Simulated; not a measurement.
# CHAl (triplet): the correlation ladder at a displaced geometry (v2), 6-31G, part 2 of 2

Gaussian basis; 6-31G, core rule «outside noble gas», up to 6 orbitals frozen. The steps go on from the part before.

### 11 CASSCF and MRCISD+Q, 8 electrons in 9 orbitals

in.yaml reads:

```yaml
crystal:
  periodic: [false, false, false]
  atoms:
    - {symbol: Al, position_ang: [0.084376, 0.005225, 0.100098]}
    - {symbol: C, position_ang: [-0.080498, 0.013599, -1.804509]}
    - {symbol: H, position_ang: [-0.003878, -0.018825, 1.704411]}
basis:
  gaussian: {orbitals: 6-31G}
magnetization: {spin_polarized: false, initial_magnetization: 2}
correlation: {method: fic_mrcisd_q, electrons: outside_noble_gas, active_space: {window: {electrons: 8, orbitals: 9}, shells: [{species: Al, l: s, shell: 3}, {species: Al, l: p, shell: 3}, {species: C, l: s, shell: 2}, {species: C, l: p, shell: 2}, {species: H, l: s, shell: 1}]}}
```

Run with:

```
$ dft run in.yaml --threads 1 --pin off --events-out ev --progress --plain --max-ram 2393MiB
```

Standard output, cut to the lines that bear on the results:

```text
Functional definition: HF
  name "HF"
  cite "Fock, Z. Phys. 61, 126 (1930) doi:10.1007/BF01340294"
  parent pbe
[...]
501 factors; integrals over basis functions are off by at most 1.5e-7 eV
[...]
mean field -7622.36228566 eV, -280.1166473751 hartree, gradient 2.1e-6 eV, S^2 2.000000; 8 other end points of the search recorded, 0 dependent functions left out
reference -7622.36228566 eV, -280.1166473751 hartree; 11, 9 occupied and 13, 15 virtual orbitals, 501 factors
state -7624.89875677 eV, -280.2098609692 hartree
contracted CI cycle   1: correlation 0.00000000 eV, 0.0000000000 hartree, residual 6.53e0 eV
contracted CI cycle   2: correlation -0.84761640 eV, -0.0311493280 hartree, residual 1.47e0 eV
contracted CI cycle   3: correlation -0.88824478 eV, -0.0326423935 hartree, residual 3.54e-1 eV
contracted CI cycle   4: correlation -0.89071008 eV, -0.0327329917 hartree, residual 9.46e-2 eV
contracted CI cycle   5: correlation -0.89088872 eV, -0.0327395564 hartree, residual 2.56e-2 eV
contracted CI cycle   6: correlation -0.89090196 eV, -0.0327400430 hartree, residual 7.29e-3 eV
contracted CI cycle   7: correlation -0.89090305 eV, -0.0327400831 hartree, residual 2.11e-3 eV
contracted CI cycle   8: correlation -0.89090314 eV, -0.0327400863 hartree, residual 5.78e-4 eV
state -7624.89875677 eV, -280.2098609692 hartree; corrected -7625.80932939 eV, -280.2433238959 hartree
Total energy: -7625.80932939 eV, -280.2433238959 hartree
Checks for a lower state left out: starts, orbital_swaps
```

Run time: 4.4 s. Hardware: 1 thread of Arm Neoverse V1, shared host; peak memory 0.31 GiB.

From the report: 7,840 determinants; active occupations 1.97, 1.96, 1.87, 0.99, 0.97, 0.13, 0.05, 0.05, 0.02.

### 12 CASSCF and NEVPT2, 8 electrons in 9 orbitals

in.yaml reads:

```yaml
crystal:
  periodic: [false, false, false]
  atoms:
    - {symbol: Al, position_ang: [0.084376, 0.005225, 0.100098]}
    - {symbol: C, position_ang: [-0.080498, 0.013599, -1.804509]}
    - {symbol: H, position_ang: [-0.003878, -0.018825, 1.704411]}
basis:
  gaussian: {orbitals: 6-31G}
magnetization: {spin_polarized: false, initial_magnetization: 2}
correlation: {method: sc_nevpt2, electrons: outside_noble_gas, active_space: {window: {electrons: 8, orbitals: 9}, shells: [{species: Al, l: s, shell: 3}, {species: Al, l: p, shell: 3}, {species: C, l: s, shell: 2}, {species: C, l: p, shell: 2}, {species: H, l: s, shell: 1}]}}
```

The command is unchanged.

Standard output, cut to the lines that bear on the results:

```text
Functional definition: HF
  name "HF"
  cite "Fock, Z. Phys. 61, 126 (1930) doi:10.1007/BF01340294"
  parent pbe
[...]
501 factors; integrals over basis functions are off by at most 1.5e-7 eV
[...]
mean field -7622.36228566 eV, -280.1166473751 hartree, gradient 2.1e-6 eV, S^2 2.000000; 8 other end points of the search recorded, 0 dependent functions left out
reference -7622.36228566 eV, -280.1166473751 hartree; 11, 9 occupied and 13, 15 virtual orbitals, 501 factors
state -7624.89875677 eV, -280.2098609692 hartree
state -7624.89875677 eV, -280.2098609692 hartree; corrected -7625.56579356 eV, -280.2343741191 hartree
Total energy: -7625.56579356 eV, -280.2343741191 hartree
Checks for a lower state left out: starts, orbital_swaps
```

Wall time 3.1 s (1 thread of Arm Neoverse V1, shared host).

From the report: 7,840 determinants; active occupations 1.97, 1.96, 1.87, 0.99, 0.97, 0.13, 0.05, 0.05, 0.02.

### 13 Full CI

in.yaml reads:

```yaml
crystal:
  periodic: [false, false, false]
  atoms:
    - {symbol: Al, position_ang: [0.084376, 0.005225, 0.100098]}
    - {symbol: C, position_ang: [-0.080498, 0.013599, -1.804509]}
    - {symbol: H, position_ang: [-0.003878, -0.018825, 1.704411]}
basis:
  gaussian: {orbitals: 6-31G}
magnetization: {spin_polarized: false, initial_magnetization: 2}
correlation: {method: fci, electrons: outside_noble_gas}
```

Same command.

Standard output, cut to the lines that bear on the results:

```text
Functional definition: HF
  name "HF"
  cite "Fock, Z. Phys. 61, 126 (1930) doi:10.1007/BF01340294"
  parent pbe
[...]
501 factors; integrals over basis functions are off by at most 1.5e-7 eV
[...]
mean field -7622.36228566 eV, -280.1166473751 hartree, gradient 2.1e-6 eV, S^2 2.000000; 8 other end points of the search recorded, 0 dependent functions left out
determinant -7622.36228566 eV, -280.1166473751 hartree, with singles and doubles -7625.58820176 eV, -280.2351976055 hartree
determinant -7621.59545213 eV, -280.0884667629 hartree, with singles and doubles -7625.25762037 eV, -280.2230489635 hartree
determinant -7622.36228566 eV, -280.1166473751 hartree, with singles and doubles -7625.60176606 eV, -280.2356960840 hartree
determinant -7621.59545213 eV, -280.0884667629 hartree, with singles and doubles -7625.26171219 eV, -280.2231993350 hartree
unrestricted determinant -7622.84440119 eV, -280.1343647943 hartree, S^2 2.7059
6 core orbitals not correlated: weight in the atoms' cores, before any rotation towards them, 1.000 or more for the frozen orbitals, at most 0.000 for the correlated occupied ones
reference -7622.36228566 eV, -280.1166473751 hartree; 5, 3 occupied and 13, 15 virtual orbitals, 501 factors
state -7625.83493107 eV, -280.2442647404 hartree
Total energy: -7625.83493107 eV, -280.2442647404 hartree
```

Run time: 35 s. Hardware: 1 thread of Arm Neoverse V1, shared host; peak memory 0.47 GiB.

From the report: 4,681,152 determinants, symmetry A''.

### 14 Natural occupations

Natural occupations of the FCI state about the gap (report; correlated orbitals 1 to 10): 1.964, 1.953, 1.859, 0.977, 0.968, 0.128, 0.051, 0.051, 0.019, 0.010. The count of effectively unpaired electrons, Σ n²(2 − n)², is 2.16; a single determinant of this spin has 2.

### 15 The ladder

The yardstick is full CI for this spin, exact in this basis with these frozen cores. Rows without a time come out of other runs: HF, MP2 and CCSD of CCSD(T), CCSDT of CCSDT(Q), CASSCF and MRCISD of the multireference runs. The times of RCCSD(T), UCCSD(T) include forces.

Differences are taken before rounding.

```
          method  energy from the lowest RHF (meV)  from FCI (meV)    time
             RHF                               0.0         +3472.7        
             UHF                            -482.1         +2990.6        
            RMP2                           -2555.8          +917.0        
            UMP2                           -2161.7         +1311.1        
            CISD                           -3073.7          +399.0  0.66 s
           RCCSD                           -3239.5          +233.2        
           UCCSD                           -3227.6          +245.1        
        RCCSD(T)                           -3406.7           +66.1     3 s
        UCCSD(T)                           -3366.8          +105.9   3.6 s
         BCCD(T)                           -3387.0           +85.8   2.9 s
          RCCSDT                           -3456.3           +16.4        
          UCCSDT                           -3456.3           +16.5        
       RCCSDT(Q)                           -3473.6            -0.9     6 s
       UCCSDT(Q)                           -3489.4           -16.6   7.5 s
         RCCSDTQ                           -3472.0            +0.8    43 s
         UCCSDTQ                           -3470.9            +1.9    43 s
  CASSCF valence                           -2536.6          +936.2        
  NEVPT2 valence                           -3203.6          +269.1   3.1 s
  MRCISD valence                           -3427.5           +45.3        
MRCISD+Q valence                           -3447.1           +25.6   4.4 s
             FCI                           -3472.7               0    35 s
```

Among the levels timed on like hardware and quicker than the yardstick, those that no quicker one beats, quickest first: CISD (0.66 s, +399.0 meV); BCCD(T) (2.9 s, +85.8 meV); RCCSD(T) (3 s, +66.1 meV); MRCISD+Q valence (4.4 s, +25.6 meV); RCCSDT(Q) (6 s, -0.9 meV).

### 16 Results

This closing draws on all 2 parts.

```
                         quantity                                                                     value
         FCI below the RHF energy                                                                -3.4727 eV
                    RMP2 from FCI                                                                +917.0 meV
                    UMP2 from FCI                                                               +1311.1 meV
                   RCCSD from FCI                                                                +233.2 meV
                RCCSD(T) from FCI                                                                 +66.1 meV
                UCCSD(T) from FCI                                                                +105.9 meV
               RCCSDT(Q) from FCI                                                                  -0.9 meV
               UCCSDT(Q) from FCI                                                                 -16.6 meV
          NEVPT2 valence from FCI                                                                +269.1 meV
        MRCISD+Q valence from FCI                                                                 +25.6 meV
levels within 1 kcal/mol (43 meV)  RCCSDT, UCCSDT, RCCSDT(Q), UCCSDT(Q), RCCSDTQ, UCCSDTQ, MRCISD+Q valence
                    T1 diagnostic                                                                     0.070
   effectively unpaired electrons                                                                      2.16
```

RCCSD(T) lands +66.1 meV from the yardstick (1.9 % of the correlation energy). CCSD(T) misses by +66.1 meV on the restricted determinant and by +105.9 meV on the unrestricted one; the two need not hold the same state or core. The occupations are near whole numbers, but T1 = 0.070 shows that the orbitals relax strongly. Of the multireference levels listed MRCISD+Q valence comes nearest in total energy (+25.6 meV), which doesn't show that its space is the better one. These misses are within one basis, not against nature; the frozen cores of restricted and unrestricted runs differ, which can shift their rows.

For cost: RCCSDT(Q) gets within 0.9 meV in 6 s, where FCI took 35 s; the quickest level in the cost chart, CISD, takes 0.66 s and misses by 399.0 meV.
